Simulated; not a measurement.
InAs:
```cif
data_As4In4
_chemical_formula_sum 'In4 As4'
_space_group_name_H-M_alt 'F-43m'
_space_group_IT_number 216
_space_group_name_Hall 'F -4 2 3'
_cell_length_a 6.08731
_cell_length_b 6.08731
_cell_length_c 6.08731
_cell_angle_alpha 90.000
_cell_angle_beta 90.000
_cell_angle_gamma 90.000
loop_
_atom_site_label
_atom_site_type_symbol
_atom_site_symmetry_multiplicity
_atom_site_Wyckoff_symbol
_atom_site_fract_x
_atom_site_fract_y
_atom_site_fract_z
_atom_site_occupancy
In1 In 4 a 0.00000 0.00000 0.00000 1
As1 As 4 c 0.25000 0.25000 0.25000 1
```
(The calculation used a cell of 2 atoms; values per cell refer to that cell.)

Relaxed with PBEsol. Plane-wave PAW PBEsol gives no gap.

Task: What gap does HSE06 give on the same cell (PAW)?

Result: 0.42 eV. The hybrid was solved on a coarser mesh and at special points; its gap is the smallest among all of these. On such a mesh it can open a false gap in a semimetal.

```csv
k,v1 PBEsol,c1 PBEsol,v1 HSE06,c1 HSE06
Γ,0.00,0.00,0.00,0.42
X,-2.27,1.48,?,?
L,-0.97,0.84,?,?
W,-2.82,4.10,?,?
K,-1.91,2.03,?,?
```

Task: Top valence (v1) and lowest conduction level (c1) in eV from each method's valence maximum (which need not be a listed point): supply the withheld HSE06 values.

Result: 
- L, v1 HSE06: -1.04
- L, c1 HSE06: 1.59
- X, v1 HSE06: -2.46
- X, c1 HSE06: 2.14
- W, v1 HSE06: -3.01
- W, c1 HSE06: 4.97
- K, v1 HSE06: -2.06
- K, c1 HSE06: 2.75

Cost on shared cores: the PBEsol run (SCF on a 12×12×12 mesh, then bands and DOS) very roughly 26 core-seconds, the HSE06 run (SCF on 6×6×6, then a few points) roughly 90 core-seconds; the tasks are unlike.

The PBEsol relaxation kept the symmetry of its start; of distortions, only those at the zone centre were tested. The measured gap is 0.44 eV (E0, Γ; static lattice; as given in arXiv:2302.06325), which this level misses. Spin–orbit coupling is left out wherever it is not named.

Potentials: the earlier of the program's two PAW sets. The files were generated under PBE; for other functionals the program regenerates the frozen cores, and for LDA and PBEsol the local potential too.
